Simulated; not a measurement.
## Lattice constant a of some phosphides, arsenides and antimonides

Method: PBE0 (plane waves, PAW). References are measured values corrected to a static lattice or taken at low temperature (these still hold zero-point motion).

Values in Å.

```csv
solid,reference,PBE0,error (%)
zinc-blende InSb,6.468,6.538,+1.08
zinc-blende BP,4.525,4.523,-0.04
zinc-blende AlAs,5.649,5.680,+0.55
zinc-blende AlP,5.451,5.473,+0.40
zinc-blende GaP,5.439,5.460,+0.39
zinc-blende InAs,6.047,6.101,+0.89
zinc-blende InP,5.858,5.895,+0.63
zinc-blende GaAs,5.64,5.677,+0.66
```

Over these 8 solids the mean error is +0.57 %, the mean absolute error 0.58 % (median 0.59 %), and the worst case zinc-blende InSb at +1.08 %; the value is above the reference in 7 of 8 cases.

All these references are brought to a static lattice.

Spin–orbit coupling is left out, also for the solids with elements from indium on (zinc-blende InSb, zinc-blende InAs, zinc-blende InP); its size isn't shown.

Differences are worked out from the printed values.

The program's density-functional and Hartree–Fock values are scalar-relativistic unless marked +SOC, with PAW data made under PBE.

Not in this set, of the phosphides, arsenides and antimonides with a reference value in our tables and a result at some level: 14 for a reference at room or unstated temperature (zinc-blende BAs, chalcopyrite CdGeAs2, zinc-blende GaSb, anti-La2O3-type Mg3Sb2, NiAs-type MnAs and 9 more). These can be a level's worst cases. At least 3 more with a reference value are held back for tests. Layered and molecular crystals are counted apart.

References as tabulated in Mejia-Rodriguez and Trickey (2018), arXiv:1807.09216.
